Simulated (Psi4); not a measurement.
# HF (hydrogen fluoride): wB97X/cc-pVTZ

What is the vertical singlet–triplet gap of HF (hydrogen fluoride) at wB97X/cc-pVTZ? The job is set up through a Python script.

The results are computed with Psi4 1.11.

1 further run of the same task is left out (set aside as unsound or not needed).

**Experimental background.**

NIST CCCBDB quotes, for the gas: dipole moment 1.82 D.

The runs below are set against these values where they give the same quantity.

### Step 1. Starting point

The species is HF (2 atoms), meant as a singlet with charge 0. As SMILES, `F`. Geometry: relaxed at PBE0-D4/def2-TZVP.

Bond lengths: F1–H2 0.920 Å.

### Step 2. Energy and gradient at wB97X/cc-pVTZ

The input, fh.py:

```python
import psi4

psi4.set_memory(1600000000)
psi4.set_num_threads(1)
psi4.set_output_file('psi4.out', False)

molecule = psi4.geometry("""
0 1
F     -0.390000     0.144600    -0.196400
H      0.390000    -0.144600     0.196400
units angstrom
symmetry c1
""")

psi4.set_options({
    'basis': 'cc-pVTZ',
    'reference': 'rks',
    'puream': True,
    'e_convergence': 1e-09,
    'd_convergence': 1e-08,
    'scf_type': 'pk',
    'dft_radial_points': 99,
    'dft_spherical_points': 590,
})

result, w = psi4.gradient('wb97x', molecule=molecule, return_wfn=True)
psi4.oeprop(w, 'MAYER_INDICES', 'QUADRUPOLE', 'MULLIKEN_CHARGES')
print('gradient / Eh bohr^-1')
print(result.np.round(6))
print(f'energy = {w.energy():.10f} Eh')
```

On the command line:

```sh
$ python fh.py
```

psi4.out, shortened:

```text
[...]
  Running in c1 symmetry.
[...]
  Nuclear repulsion =    5.176952311050555
[...]
  Multiplicity = 1
[...]
  Nalpha       = 5
  Nbeta        = 5
[...]
    Number of basis functions: 44
[...]
   @RKS iter   1:  -100.40660335262285   -2.82419e-01   9.32959e-03 ADIIS/DIIS
[...]
   @RKS iter   9:  -100.45842652585151   -7.53175e-13   2.90631e-09 DIIS
[...]
    Orbital Energies [Eh]
    ---------------------
    Doubly Occupied:
       1A    -24.721776     2A     -1.314818     3A     -0.653378
       4A     -0.516567     5A     -0.516567
[...]
  @RKS Final Energy:  -100.45842652585151
   => Energetics <=
    Nuclear Repulsion Energy =              5.1769523110505551
    One-Electron Energy =                -150.5832306326345247
    Two-Electron Energy =                  52.7645798862264996
    DFT Exchange-Correlation Energy =      -7.8167280904940313
    Empirical Dispersion Energy =           0.0000000000000000
    VV10 Nonlocal Energy =                  0.0000000000000000
    Total Energy =                       -100.4584265258515074
[...]
  -Total Gradient:
     Atom            X                  Y                   Z
    ------   -----------------  -----------------  -----------------
       1       -0.000000000000    -0.000000000000    -0.001203958099
       2        0.000000000000    -0.000000000000     0.001203727510
[...]
 Multipole Moments:
 ------------------------------------------------------------------------------------
     Multipole            Electronic (a.u.)      Nuclear  (a.u.)        Total (a.u.)
 ------------------------------------------------------------------------------------
 L = 1.  Multiply by 2.5417464519 to convert [e a0] to [Debye]
 Dipole X            :         -0.0000000           -0.0000000           -0.0000000
 Dipole Y            :         -0.0000000            0.0000000           -0.0000000
 Dipole Z            :         -0.1425663            0.8627082            0.7201419
 Magnitude           :                                                    0.7201419
 L = 2.  Multiply by 1.3450342976 to convert [e a0^2] to [Debye ang]
 Quadrupole XX       :         -4.1715915            0.0000000           -4.1715915
 Quadrupole XY       :         -0.0000000           -0.0000000           -0.0000000
[...]
  Mulliken Charges: (a.u.)
   Center  Symbol    Alpha    Beta     Spin     Total
       1     F     4.65343  4.65343  0.00000 -0.30686
       2     H     0.34657  0.34657  0.00000  0.30686
   Total alpha =  5.00000, Total beta =  5.00000, Total charge = -0.00000
  Mayer Bond Indices:
[...]
```

Standard output:

```text
gradient / Eh bohr^-1
[[-0.       -0.       -0.001204]
 [ 0.       -0.        0.001204]]
energy = -100.4584265259 Eh
```

Run time: 3.9 s. Hardware: 1 thread of Intel Xeon 6975P-C (Granite Rapids), shared host; peak memory 0.38 GiB.

### Step 3. The triplet: the energy at U-wB97X/cc-pVTZ

The input, job.py:

```python
import psi4

psi4.set_memory('1600 MB')
psi4.set_num_threads(1)
psi4.set_output_file('output.dat', False)

molecule = psi4.geometry("""
0 3
F
H 1 0.919961
symmetry c1
""")

psi4.set_options({
    'basis': 'cc-pVTZ',
    'reference': 'uks',
    'puream': True,
    'e_convergence': 1e-09,
    'd_convergence': 1e-08,
    'scf_type': 'pk',
    'dft_radial_points': 99,
    'dft_spherical_points': 590,
    'maxiter': 100,
})

result, w = psi4.energy('wb97x', return_wfn=True)
print(f'wb97x energy: {result:.10f} Eh')
```

On the command line:

```sh
$ python job.py
```

output.dat, shortened:

```text
[...]
  Running in c1 symmetry.
[...]
  Nuclear repulsion =    5.176953040433236
[...]
  Multiplicity = 3
[...]
  Nalpha       = 6
  Nbeta        = 4
[...]
    Number of basis functions: 44
[...]
   @UKS iter   1:  -100.06211898005412    6.20649e-02   4.28412e-03 DIIS/ADIIS
[...]
   @UKS iter  10:  -100.07527297137484   -6.11067e-13   1.55784e-09 DIIS
[...]
   @S^2 Observed:                2.001771150E+00
[...]
    Orbital Energies [Eh]
    ---------------------
    Alpha Occupied:
       1A    -25.018389     2A     -1.577213     3A     -0.876306
       4A     -0.840679     5A     -0.753388     6A     -0.184624
    Alpha Virtual:
       7A      0.410301     8A      0.621908     9A      0.640264
      10A      0.666289    11A      0.797466    12A      0.810506
      13A      1.159458    14A      1.325408    15A      1.827693
      16A      1.828392    17A      2.049257    18A      2.137663
      19A      2.181427    20A      2.829651    21A      3.307838
      22A      3.308233    23A      3.588401    24A      3.602694
      25A      3.915458    26A      3.933153    27A      3.945007
[...]
  @UKS Final Energy:  -100.07527297137484
   => Energetics <=
    Nuclear Repulsion Energy =              5.1769530404332356
    One-Electron Energy =                -148.0891946619879036
    Two-Electron Energy =                  50.5300916175976695
    DFT Exchange-Correlation Energy =      -7.6931229674178541
    Empirical Dispersion Energy =           0.0000000000000000
    VV10 Nonlocal Energy =                  0.0000000000000000
    Total Energy =                       -100.0752729713748579
[...]
 Multipole Moments:
 ------------------------------------------------------------------------------------
     Multipole            Electronic (a.u.)      Nuclear  (a.u.)        Total (a.u.)
 ------------------------------------------------------------------------------------
 L = 1.  Multiply by 2.5417464519 to convert [e a0] to [Debye]
 Dipole X            :         -0.0000000            0.0000000           -0.0000000
 Dipole Y            :         -0.0000000            0.0000000           -0.0000000
 Dipole Z            :         -1.7928301            0.8627081           -0.9301220
 Magnitude           :                                                    0.9301220
[...]
```

Standard output:

```text
wb97x energy: -100.0752729714 Eh
```

Run time: 3.6 s. Hardware: 1 thread of Intel Xeon 6975P-C (Granite Rapids), shared host; peak memory 0.38 GiB.

### Step 4. Outcome

At wB97X/cc-pVTZ:

```
                                        quantity          value
                           singlet: total energy  -100.45843 Eh
                          singlet: dipole moment         1.83 D
                            singlet: HOMO energy      -14.06 eV
                            singlet: LUMO energy        3.44 eV
                          singlet: HOMO–LUMO gap       17.50 eV
               singlet: largest force on an atom     0.062 eV/Å
                           triplet: total energy  -100.07527 Eh
                          triplet: dipole moment         2.36 D
     triplet: HOMO energy (highest over α and β)       -5.02 eV
                                   triplet: ⟨S²⟩          2.002
vertical energy of the triplet above the singlet      10.426 eV
```

At this shape the triplet lies 10.43 eV (1006 kJ/mol) above the singlet. At wB97X/cc-pVTZ: Experiment gives 1.82 D for the dipole moment (NIST CCCBDB), so the computed value is 0.01 D (0.6 %) too high.
